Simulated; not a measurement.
# BSiF (triplet): PBE, r2SCAN, PBE0, B3LYP over vertical spin and charge gaps and displaced geometries, cc-pVDZ, part 2 of 3

Gaussian basis; cc-pVDZ, all electrons in the functionals.

**15. r2SCAN, displaced geometry v2**

File in.yaml:

```yaml
crystal:
  periodic: [false, false, false]
  atoms:
    - {symbol: F, position_ang: [0.084376, 0.005225, 1.480421]}
    - {symbol: B, position_ang: [-0.080498, 0.013599, 0.211694]}
    - {symbol: Si, position_ang: [-0.003878, -0.018825, -1.692115]}
basis:
  gaussian: {orbitals: cc-pVDZ}
magnetization: {spin_polarized: true, initial_magnetization: 2}
hamiltonian: {xc: {name: r2SCAN}}
```

Command:

```console
> dft run in.yaml --threads 1 --pin off --events-out ev --progress --plain --max-ram 2393MiB
```

The log of the run (excerpt; [...] marks lines left out):

```text
Functional definition: r2SCAN
  name "r2SCAN"
  cite "Furness, Kaplan, Ning, Perdew & Sun, J. Phys. Chem. Lett. 11, 8208 (2020) doi:10.1021/acs.jpclett.0c02405"
  cite "Furness, Kaplan, Ning, Perdew & Sun, J. Phys. Chem. Lett. 11, 9248 (2020) doi:10.1021/acs.jpclett.0c03077"
  parent r2scan
[...]
528 factors; their error is unknown
[...]
mean field -11266.67996979 eV, -414.0428520599 hartree, gradient 3.8e-5 eV, S^2 2.017357; 0 other end points of the search recorded, 0 dependent functions left out
reference -11266.67997905 eV, -414.0428524000 hartree; 15, 13 occupied and 31, 33 virtual orbitals, 528 factors
Total energy: -11266.67997905 eV, -414.0428524000 hartree
```

Wall time 5 s (1 thread of Arm Neoverse N1, shared host).

From the report: ⟨S²⟩ of the determinant 2.017 (pure triplet: 2.00).

From charge 0, triplet: +2.0 kJ/mol.

**16. PBE0, charge 0, triplet**

File in.yaml:

```yaml
crystal:
  periodic: [false, false, false]
  atoms:
    - {symbol: F, position_ang: [0.000000, 0.000000, 1.485424]}
    - {symbol: B, position_ang: [0.000000, 0.000000, 0.205103]}
    - {symbol: Si, position_ang: [0.000000, 0.000000, -1.690526]}
basis:
  gaussian: {orbitals: cc-pVDZ}
magnetization: {spin_polarized: true, initial_magnetization: 2}
hamiltonian: {xc: {name: PBE0}}
output: {forces: true, orbitals: {seedname: orbitals}}
```

Launched as before.

The log of the run:

```text
Functional definition: PBE0
  name "PBE0"
  cite "Adamo & Barone, J. Chem. Phys. 110, 6158 (1999) doi:10.1063/1.478522"
  cite "Perdew, Burke & Ernzerhof, Phys. Rev. Lett. 77, 3865 (1996) doi:10.1103/PhysRevLett.77.3865"
  parent pbe
  parameter a = 0.25
  parameter kappa = 0.804
  parameter beta = 0.06672455060314922
  exchange = (1 - a)*pbe_x(kappa = kappa, mu = beta*pi^2/3) + a*exact_x
  correlation = pbe_c(beta = beta)
445 factors; integrals over basis functions are off by at most 1.1e-3 eV
mean field evaluation 1: about -11261.3951 eV, gradient 1.3e1 eV
mean field evaluation 2: about -11261.0433 eV, gradient 1.7e1 eV
mean field evaluation 4: about -11262.0776 eV, gradient 5.8e-1 eV
mean field evaluation 8: about -11262.1556 eV, gradient 7.6e-2 eV
mean field evaluation 16: about -11262.1557 eV, gradient 1.2e-5 eV
mean field -11262.15568741 eV, -413.8765877491 hartree, gradient 1.2e-5 eV, S^2 2.009836; 0 other end points of the search recorded, 0 dependent functions left out
the calculation of the forces begins
reference -11262.15570885 eV, -413.8765885370 hartree; 15, 13 occupied and 31, 33 virtual orbitals, 445 factors
Total energy: -11262.15570885 eV, -413.8765885370 hartree
Atom 0 at     0.000000     0.000000     1.485424 Å, force     0.000000     0.000000     0.707032 eV/Å
Atom 1 at     0.000000     0.000000     0.205103 Å, force    -0.000000    -0.000000    -0.417521 eV/Å
Atom 2 at     0.000000     0.000000    -1.690526 Å, force     0.000000     0.000000    -0.289512 eV/Å
Dipole moment:     0.000000    -0.000000     0.230910 e Å
```

Wall time 2.5 s (1 thread of Arm Neoverse N1, shared host).

From the report: ⟨S²⟩ of the determinant 2.010 (pure triplet: 2.00).

**17. PBE0, charge 0, singlet**

Edit in.yaml of step 16 so:

```diff
@@ -8,4 +8,4 @@
   gaussian: {orbitals: cc-pVDZ}
-magnetization: {spin_polarized: true, initial_magnetization: 2}
+magnetization: {spin_polarized: true, initial_magnetization: 0}
 hamiltonian: {xc: {name: PBE0}}
-output: {forces: true, orbitals: {seedname: orbitals}}
+output: {orbitals: {seedname: orbitals}}
```

The command is unchanged.

The log of the run (excerpt; [...] marks lines left out):

```text
Functional definition: PBE0
  name "PBE0"
  cite "Adamo & Barone, J. Chem. Phys. 110, 6158 (1999) doi:10.1063/1.478522"
  cite "Perdew, Burke & Ernzerhof, Phys. Rev. Lett. 77, 3865 (1996) doi:10.1103/PhysRevLett.77.3865"
  parent pbe
[...]
445 factors; integrals over basis functions are off by at most 1.1e-3 eV
[...]
mean field -11261.91323625 eV, -413.8676778333 hartree, gradient 8.0e-5 eV, S^2 1.007312; 3 other end points of the search recorded, 0 dependent functions left out
reference -11261.91325667 eV, -413.8676785835 hartree; 14, 14 occupied and 32, 32 virtual orbitals, 445 factors
Total energy: -11261.91325667 eV, -413.8676785835 hartree
```

It took 7.5 s on 1 thread of Arm Neoverse N1, shared host.

From the report: ⟨S²⟩ of the determinant 1.007 (pure singlet: 0.00). The determinant of PBE0 (⟨S²⟩ 1.01) is far from a pure spin state, so its energy mixes those of several spin states; that is harmless only where they are near-degenerate.

From charge 0, triplet: +23.4 kJ/mol.

Orbitals, density, ELF and potential are computed afterwards from the orbital file.

Frontier orbitals at PBE0/cc-pVDZ (alpha spin), with the share of their density that lies nearest to each atom:

| orbital | energy (eV) | lies on |
| --- | --- | --- |
| HOMO | -6.11 | Si3 62 %; B2 33 % |
| LUMO | -3.23 | Si3 61 %; B2 34 % |

ELF in a plane through or near 3 of the atoms.

Ten even steps from '0' (0.00) to '9' (0.99):
```
0000000000000000000000000000
0000012221110100000000000000
0001234443211220000000000000
0013567764323331000000000000
0014678775434431000000000000
0136899886556641112210000000
0248999865568842345542000000
0369998411479833567864100000
1379995152179611687875200000
1479983576178492673785200000
1479983576178492673685200000
1379995263179601688875200000
0369998421478833567764100000
0248999865568842345542000000
0136899886556641112210000000
0014678875434431000000000000
0013567764323331000000000000
0001234443211221000000000000
0000012221110000000000000000
0000000000000000000000000000
```
The map spans 8.6 Å across and 5.2 Å up, centred on the molecule. Atoms in the plane (x, y in Å): F1 (1.5, 0.0), B2 (0.2, 0.0), Si3 (-1.7, 0.0).

log10 of the density (e/Å³) in the same plane.

Ten even steps from ' ' (-4.0) to '@' (1.7):
```
      ....::::::::::::::::::::......                    
    ..::::::------------::::::::::....                  
  ..::::------------------------::::::....              
....::----==================----------::::..            
..::::----========================--------::..          
..::----====++++++++++++++++++============--::..        
::::--====++++++**++++++++++++++++++++++++==--::        
::----==++++************************##****++==::..      
::----==++****##%%##********##**####%%##**++==--..      
::----==++****%%@@@@##****##@@####%%@@%%##**==--::      
::----==++****%%@@@@##****##@@####%%@@%%##**==--::      
::----==++****##%%##********##**####%%##**++==--..      
::----==++++************************##****++==::..      
::::--====++++++**++++++++++++++++++**++++==--::        
..::----====++++++++++++++++++============--::..        
..::::----======================----------::..          
..::::----==================----------::::..            
  ..::::------------------------::::::....              
    ..::::::------------::::::::::....                  
      ....::::::::::::::::::........                    
```
The map spans 8.6 Å across and 5.2 Å up, centred on the molecule. Atoms in the plane (x, y in Å): F1 (1.5, 0.0), B2 (0.2, 0.0), Si3 (-1.7, 0.0).

On the surface of density 0.002 e/bohr³ the electrostatic potential runs from -0.28 V near Si3 to 1.11 V near B2.

The spin density lies nearest to Si3 63 % (both signs); B2 33 % (both signs).

**18. PBE0, charge 0, quintet**

Edit in.yaml of step 17 so:

```diff
@@ -8,4 +8,4 @@
   gaussian: {orbitals: cc-pVDZ}
-magnetization: {spin_polarized: true, initial_magnetization: 0}
+magnetization: {spin_polarized: true, initial_magnetization: 4}
 hamiltonian: {xc: {name: PBE0}}
-output: {orbitals: {seedname: orbitals}}
+output: {forces: true, orbitals: {seedname: orbitals}}
```

Same command.

The log of the run:

```text
Functional definition: PBE0
  name "PBE0"
  cite "Adamo & Barone, J. Chem. Phys. 110, 6158 (1999) doi:10.1063/1.478522"
  cite "Perdew, Burke & Ernzerhof, Phys. Rev. Lett. 77, 3865 (1996) doi:10.1103/PhysRevLett.77.3865"
  parent pbe
  parameter a = 0.25
  parameter kappa = 0.804
  parameter beta = 0.06672455060314922
  exchange = (1 - a)*pbe_x(kappa = kappa, mu = beta*pi^2/3) + a*exact_x
  correlation = pbe_c(beta = beta)
445 factors; integrals over basis functions are off by at most 1.1e-3 eV
mean field evaluation 1: about -11256.0752 eV, gradient 1.6e1 eV
mean field evaluation 2: about -11255.6885 eV, gradient 1.9e1 eV
mean field evaluation 4: about -11257.6686 eV, gradient 2.0e0 eV
mean field evaluation 8: about -11257.7956 eV, gradient 1.0e-1 eV
mean field evaluation 16: about -11257.7957 eV, gradient 4.1e-5 eV
mean field -11257.79565911 eV, -413.7163596644 hartree, gradient 4.1e-5 eV, S^2 6.004678; 0 other end points of the search recorded, 0 dependent functions left out
the calculation of the forces begins
reference -11257.79568103 eV, -413.7163604697 hartree; 16, 12 occupied and 30, 34 virtual orbitals, 445 factors
Total energy: -11257.79568103 eV, -413.7163604697 hartree
Atom 0 at     0.000000     0.000000     1.485424 Å, force     0.000000     0.000000     2.479477 eV/Å
Atom 1 at     0.000000     0.000000     0.205103 Å, force    -0.000000    -0.000000    -1.431050 eV/Å
Atom 2 at     0.000000     0.000000    -1.690526 Å, force     0.000000     0.000000    -1.048426 eV/Å
Dipole moment:     0.000000    -0.000000    -0.255566 e Å
```

Run time: 2.8 s. Hardware: 1 thread of Arm Neoverse N1, shared host.

From the report: ⟨S²⟩ of the determinant 6.005 (pure quintet: 6.00).

From charge 0, triplet: +420.7 kJ/mol.

**19. PBE0, charge 1, doublet**

Edit in.yaml of step 18 so:

```diff
@@ -8,3 +8,4 @@
   gaussian: {orbitals: cc-pVDZ}
-magnetization: {spin_polarized: true, initial_magnetization: 4}
+total_charge: 1
+magnetization: {spin_polarized: true, initial_magnetization: 1}
 hamiltonian: {xc: {name: PBE0}}
```

The command is unchanged.

The log of the run:

```text
Functional definition: PBE0
  name "PBE0"
  cite "Adamo & Barone, J. Chem. Phys. 110, 6158 (1999) doi:10.1063/1.478522"
  cite "Perdew, Burke & Ernzerhof, Phys. Rev. Lett. 77, 3865 (1996) doi:10.1103/PhysRevLett.77.3865"
  parent pbe
  parameter a = 0.25
  parameter kappa = 0.804
  parameter beta = 0.06672455060314922
  exchange = (1 - a)*pbe_x(kappa = kappa, mu = beta*pi^2/3) + a*exact_x
  correlation = pbe_c(beta = beta)
445 factors; integrals over basis functions are off by at most 1.1e-3 eV
mean field evaluation 1: about -11243.7751 eV, gradient 5.1e1 eV
mean field evaluation 2: about -11096.7794 eV, gradient 1.6e2 eV
mean field evaluation 4: about -11253.3529 eV, gradient 2.8e0 eV
mean field evaluation 8: about -11253.4800 eV, gradient 1.7e-1 eV
mean field evaluation 16: about -11253.4802 eV, gradient 8.2e-5 eV
mean field -11253.48023281 eV, -413.5577706730 hartree, gradient 8.0e-6 eV, S^2 0.754735; 1 other end points of the search recorded, 0 dependent functions left out
the calculation of the forces begins
reference -11253.48025357 eV, -413.5577714360 hartree; 14, 13 occupied and 32, 33 virtual orbitals, 445 factors
Total energy: -11253.48025357 eV, -413.5577714360 hartree
Atom 0 at     0.000000     0.000000     1.485424 Å, force     0.000000     0.000000    -1.576132 eV/Å
Atom 1 at     0.000000     0.000000     0.205103 Å, force    -0.000000    -0.000000     4.433150 eV/Å
Atom 2 at     0.000000     0.000000    -1.690526 Å, force     0.000000    -0.000000    -2.857018 eV/Å
Dipole moment:     0.000000    -0.000000    -0.412631 e Å
```

Wall time 3.7 s (1 thread of Arm Neoverse N1, shared host).

From the report: ⟨S²⟩ of the determinant 0.755 (pure doublet: 0.75).

From charge 0, triplet: +837.1 kJ/mol.

**20. PBE0, charge 1, quartet**

Edit in.yaml of step 19 so:

```diff
@@ -9,3 +9,3 @@
 total_charge: 1
-magnetization: {spin_polarized: true, initial_magnetization: 1}
+magnetization: {spin_polarized: true, initial_magnetization: 3}
 hamiltonian: {xc: {name: PBE0}}
```

The command is unchanged.

The log of the run:

```text
Functional definition: PBE0
  name "PBE0"
  cite "Adamo & Barone, J. Chem. Phys. 110, 6158 (1999) doi:10.1063/1.478522"
  cite "Perdew, Burke & Ernzerhof, Phys. Rev. Lett. 77, 3865 (1996) doi:10.1103/PhysRevLett.77.3865"
  parent pbe
  parameter a = 0.25
  parameter kappa = 0.804
  parameter beta = 0.06672455060314922
  exchange = (1 - a)*pbe_x(kappa = kappa, mu = beta*pi^2/3) + a*exact_x
  correlation = pbe_c(beta = beta)
445 factors; integrals over basis functions are off by at most 1.1e-3 eV
mean field evaluation 1: about -11237.9761 eV, gradient 5.5e1 eV
mean field evaluation 2: about -10989.0249 eV, gradient 1.8e2 eV
mean field evaluation 4: about -11251.1729 eV, gradient 1.4e1 eV
mean field evaluation 8: about -11252.4014 eV, gradient 3.8e-1 eV
mean field evaluation 16: about -11252.4027 eV, gradient 7.8e-5 eV
mean field -11252.40270584 eV, -413.5181722872 hartree, gradient 7.7e-5 eV, S^2 3.751719; 0 other end points of the search recorded, 0 dependent functions left out
the calculation of the forces begins
reference -11252.40272843 eV, -413.5181731173 hartree; 15, 12 occupied and 31, 34 virtual orbitals, 445 factors
Total energy: -11252.40272843 eV, -413.5181731173 hartree
Atom 0 at     0.000000     0.000000     1.485424 Å, force     0.000000     0.000000    -1.255543 eV/Å
Atom 1 at     0.000000     0.000000     0.205103 Å, force    -0.000000    -0.000000     0.486253 eV/Å
Atom 2 at     0.000000     0.000000    -1.690526 Å, force     0.000000    -0.000000     0.769290 eV/Å
Dipole moment:     0.000000    -0.000000    -0.730538 e Å
```

Run time: 2.5 s. Hardware: 1 thread of Arm Neoverse N1, shared host.

From the report: ⟨S²⟩ of the determinant 3.752 (pure quartet: 3.75).

From charge 0, triplet: +941.0 kJ/mol.

**21. PBE0, displaced geometry v1**

File in.yaml:

```yaml
crystal:
  periodic: [false, false, false]
  atoms:
    - {symbol: F, position_ang: [-0.015433, -0.009008, 1.507063]}
    - {symbol: B, position_ang: [-0.016266, -0.025151, 0.215589]}
    - {symbol: Si, position_ang: [0.031698, 0.034159, -1.722653]}
basis:
  gaussian: {orbitals: cc-pVDZ}
magnetization: {spin_polarized: true, initial_magnetization: 2}
hamiltonian: {xc: {name: PBE0}}
output: {forces: true, orbitals: {seedname: orbitals}}
```

The command is unchanged.

The log of the run:

```text
Functional definition: PBE0
  name "PBE0"
  cite "Adamo & Barone, J. Chem. Phys. 110, 6158 (1999) doi:10.1063/1.478522"
  cite "Perdew, Burke & Ernzerhof, Phys. Rev. Lett. 77, 3865 (1996) doi:10.1103/PhysRevLett.77.3865"
  parent pbe
  parameter a = 0.25
  parameter kappa = 0.804
  parameter beta = 0.06672455060314922
  exchange = (1 - a)*pbe_x(kappa = kappa, mu = beta*pi^2/3) + a*exact_x
  correlation = pbe_c(beta = beta)
445 factors; integrals over basis functions are off by at most 1.0e-3 eV
mean field evaluation 1: about -11261.4043 eV, gradient 1.3e1 eV
mean field evaluation 2: about -11260.9622 eV, gradient 1.8e1 eV
mean field evaluation 4: about -11262.0786 eV, gradient 5.5e-1 eV
mean field evaluation 8: about -11262.1531 eV, gradient 8.8e-2 eV
mean field evaluation 16: about -11262.1532 eV, gradient 1.7e-4 eV
mean field -11262.15322874 eV, -413.8764973944 hartree, gradient 5.5e-5 eV, S^2 2.010160; 0 other end points of the search recorded, 0 dependent functions left out
the calculation of the forces begins
reference -11262.15325024 eV, -413.8764981847 hartree; 15, 13 occupied and 31, 33 virtual orbitals, 445 factors
Total energy: -11262.15325024 eV, -413.8764981847 hartree
Atom 0 at    -0.015433    -0.009008     1.507063 Å, force    -0.030664    -0.050983     0.093512 eV/Å
Atom 1 at    -0.016266    -0.025151     0.215589 Å, force     0.063108     0.100538    -0.577240 eV/Å
Atom 2 at     0.031698     0.034159    -1.722653 Å, force    -0.032445    -0.049556     0.483728 eV/Å
Dipole moment:    -0.006222    -0.008133     0.212951 e Å
```

Wall time 2.7 s (1 thread of Arm Neoverse N1, shared host).

From the report: ⟨S²⟩ of the determinant 2.010 (pure triplet: 2.00).

From charge 0, triplet: +0.2 kJ/mol.

Orbitals, density, ELF and potential are computed afterwards from the orbital file.

Frontier orbitals at PBE0/cc-pVDZ (alpha spin), with the share of their density that lies nearest to each atom:

| orbital | energy (eV) | lies on |
| --- | --- | --- |
| HOMO-1 | -6.25 | Si3 62 %; B2 32 % |
| HOMO | -6.25 | Si3 62 %; B2 33 % |
| LUMO | -0.75 | B2 46 %; Si3 42 %; F1 12 % |

ELF in a plane through or near 3 of the atoms.

Ten even steps from '0' (0.00) to '9' (0.98):
```
0000000000000000000000000000
0000012221110000000000000000
0001234443211110000000000000
0003567764333321000000000000
0014678875433431000000000000
0136899986556641112210000000
0148999875567842345542000000
0269998311478843568864100000
0379994262179622686885200000
1379983676178483672686200000
1379983586178494572686200000
0369994252279612688885200000
0269998412479833567864100000
0148999875568853335542000000
0036899886556742111210000000
0014677775434541000000000000
0003566664323431000000000000
0001234442211221000000000000
0000011221100100000000000000
0000000000000000000000000000
```
The map spans 8.6 Å across and 5.3 Å up, centred on the molecule. Atoms in the plane (x, y in Å): F1 (1.5, 0.0), B2 (0.2, 0.0), Si3 (-1.7, 0.0).

On the surface of density 0.002 e/bohr³ the electrostatic potential runs from -0.23 V near Si3 to 1.13 V near B2.

The spin density lies nearest to Si3 62 %; B2 34 %.

**22. PBE0, displaced geometry v2**

File in.yaml:

```yaml
crystal:
  periodic: [false, false, false]
  atoms:
    - {symbol: F, position_ang: [0.084376, 0.005225, 1.480421]}
    - {symbol: B, position_ang: [-0.080498, 0.013599, 0.211694]}
    - {symbol: Si, position_ang: [-0.003878, -0.018825, -1.692115]}
basis:
  gaussian: {orbitals: cc-pVDZ}
magnetization: {spin_polarized: true, initial_magnetization: 2}
hamiltonian: {xc: {name: PBE0}}
output: {orbitals: {seedname: orbitals}}
```

The command is unchanged.

The log of the run (excerpt; [...] marks lines left out):

```text
Functional definition: PBE0
  name "PBE0"
  cite "Adamo & Barone, J. Chem. Phys. 110, 6158 (1999) doi:10.1063/1.478522"
  cite "Perdew, Burke & Ernzerhof, Phys. Rev. Lett. 77, 3865 (1996) doi:10.1103/PhysRevLett.77.3865"
  parent pbe
[...]
445 factors; integrals over basis functions are off by at most 1.0e-3 eV
[...]
mean field -11262.13319098 eV, -413.8757610205 hartree, gradient 8.1e-5 eV, S^2 2.010587; 0 other end points of the search recorded, 0 dependent functions left out
reference -11262.13321235 eV, -413.8757618057 hartree; 15, 13 occupied and 31, 33 virtual orbitals, 445 factors
Total energy: -11262.13321235 eV, -413.8757618057 hartree
```

Wall time 2.3 s (1 thread of Arm Neoverse N1, shared host).

From the report: ⟨S²⟩ of the determinant 2.011 (pure triplet: 2.00).

From charge 0, triplet: +2.2 kJ/mol.

**23. B3LYP, charge 0, triplet**

File in.yaml:

```yaml
crystal:
  periodic: [false, false, false]
  atoms:
    - {symbol: F, position_ang: [0.000000, 0.000000, 1.485424]}
    - {symbol: B, position_ang: [0.000000, 0.000000, 0.205103]}
    - {symbol: Si, position_ang: [0.000000, 0.000000, -1.690526]}
basis:
  gaussian: {orbitals: cc-pVDZ}
magnetization: {spin_polarized: true, initial_magnetization: 2}
hamiltonian: {xc: {name: B3LYP}}
```

Same command.

The log of the run (excerpt; [...] marks lines left out):

```text
Functional definition: B3LYP
  name "B3LYP"
  cite "Stephens, Devlin, Chabalowski & Frisch, J. Phys. Chem. 98, 11623 (1994) doi:10.1021/j100096a001"
  cite "Becke, Phys. Rev. A 38, 3098 (1988) doi:10.1103/PhysRevA.38.3098"
  cite "Lee, Yang & Parr, Phys. Rev. B 37, 785 (1988) doi:10.1103/PhysRevB.37.785"
  cite "Vosko, Wilk & Nusair, Can. J. Phys. 58, 1200 (1980) doi:10.1139/p80-159"
[...]
445 factors; integrals over basis functions are off by at most 1.1e-3 eV
[...]
mean field -11269.53022542 eV, -414.1475970223 hartree, gradient 1.1e-5 eV, S^2 2.006212; 0 other end points of the search recorded, 0 dependent functions left out
reference -11269.53040448 eV, -414.1476036025 hartree; 15, 13 occupied and 31, 33 virtual orbitals, 445 factors
Total energy: -11269.53040448 eV, -414.1476036025 hartree
```

Run time: 2.2 s. Hardware: 1 thread of Arm Neoverse N1, shared host.

From the report: ⟨S²⟩ of the determinant 2.006 (pure triplet: 2.00).

**24. B3LYP, charge 0, singlet**

Edit in.yaml of step 23 so:

```diff
@@ -8,3 +8,3 @@
   gaussian: {orbitals: cc-pVDZ}
-magnetization: {spin_polarized: true, initial_magnetization: 2}
+magnetization: {spin_polarized: true, initial_magnetization: 0}
 hamiltonian: {xc: {name: B3LYP}}
```

Same command.

The log of the run (excerpt; [...] marks lines left out):

```text
Functional definition: B3LYP
  name "B3LYP"
  cite "Stephens, Devlin, Chabalowski & Frisch, J. Phys. Chem. 98, 11623 (1994) doi:10.1021/j100096a001"
  cite "Becke, Phys. Rev. A 38, 3098 (1988) doi:10.1103/PhysRevA.38.3098"
  cite "Lee, Yang & Parr, Phys. Rev. B 37, 785 (1988) doi:10.1103/PhysRevB.37.785"
  cite "Vosko, Wilk & Nusair, Can. J. Phys. 58, 1200 (1980) doi:10.1139/p80-159"
[...]
445 factors; integrals over basis functions are off by at most 1.1e-3 eV
[...]
mean field -11269.34775281 eV, -414.1408912774 hartree, gradient 3.1e-5 eV, S^2 1.005149; 5 other end points of the search recorded, 0 dependent functions left out
reference -11269.34793072 eV, -414.1408978157 hartree; 14, 14 occupied and 32, 32 virtual orbitals, 445 factors
Total energy: -11269.34793072 eV, -414.1408978157 hartree
```

It took 6.5 s on 1 thread of Arm Neoverse N1, shared host.

From the report: ⟨S²⟩ of the determinant 1.005 (pure singlet: 0.00). The determinant of B3LYP (⟨S²⟩ 1.01) is far from a pure spin state, so its energy mixes those of several spin states; that is harmless only where they are near-degenerate.

From charge 0, triplet: +17.6 kJ/mol.

(Part 2 of 3 ends here.)
